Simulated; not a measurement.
# SnO, first-principles data

SnO:
```
CELL_PARAMETERS angstrom
      3.77044     0.00000     0.00000
      0.00000     3.77044     0.00000
      0.00000     0.00000     4.66222
ATOMIC_POSITIONS crystal
  Sn 0.50000 0.00000 0.24503
  Sn 0.00000 0.50000 0.75497
  O  0.00000 0.00000 0.00000
  O  0.50000 0.50000 0.00000
```

Space group P4/nmm (No. 129); conventional cell a = b = 3.770 Å, c = 4.662 Å, α = β = γ = 90.00°.

Method: the unnamed program at the LDA level (PAW). The cell and atoms are relaxed at this level. Other levels are named where they apply.

**Cell and energy**

```
Property                                                        Value
-----------------------------------------------------  --------------
Volume per atom                                              16.57 Å³
Density                                                    6.75 g/cm³
Formation energy from the elements (no fitted shifts)  -1368 meV/atom
```

**Electronic structure**

```
Property                                                                     Value
------------------------------------  --------------------------------------------
Electronic character                                             metallic (no gap)
Density of states at the Fermi level  0.06 states/eV per atom (mean over ±0.08 eV)
```

**Mechanics**

```
Property                                                                                                     Result
--------------------------------------------  ---------------------------------------------------------------------
Bulk modulus (Birch–Murnaghan fit)                                                                         37.8 GPa
Pressure derivative B′                                                                                          8.1
Elastic constants (relaxed ions, GPa)         C11 = 105, C12 = 88.9, C13 = 14.8, C33 = 45.3, C44 = 32.5, C66 = 90.9
Mechanical stability                                                         stable (all eigenvalues of C positive)
Hill bulk and shear moduli                                                                        45.8 and 30.6 GPa
Young's modulus                                                                                            75.1 GPa
Poisson's ratio                                                                                                0.23
Debye temperature from the elastic constants                                                                  275 K
```

**Phonons**

```
Item                                           Result
-----------------------------  ----------------------
Highest zone-centre frequency                471 cm⁻¹
Zone-centre stability          no imaginary mode at Γ
```

Measured values beside these (the calculation is for a static lattice, so differences also hold thermal and zero-point effects unless the basis says static lattice):

```tsv
quantity	measured	LDA	basis and source
gap (eV)	0.70	0.00 (no spin–orbit coupling)	temperature not stated; as given in David Waroquiers, Aurélien Lherbier, Anna Miglio et al., Physical Review B (2013), arXiv:1302.6756
```

The LDA relaxation kept the symmetry of its start. A crystal of weakly bound layers computed without a dispersion correction: the cell and the soft elastic constants depend strongly on that. As this level gives no gap, shear constants depend on the k-mesh and smearing (Fermi–Dirac, 0.1 eV here). As this level gives no gap, phonon frequencies hold no LO–TO term and depend on the k-mesh and smearing (Fermi–Dirac, 0.1 eV here). On the denser mesh and wider smearing of the elastic run this cell carries a stress of 0.3 GPa. The references are the lowest solids computed at this level, not always the standard phases (solids in place of the gases). Spin–orbit coupling is left out wherever it is not named.

Potentials: the later of the program's two PAW sets.
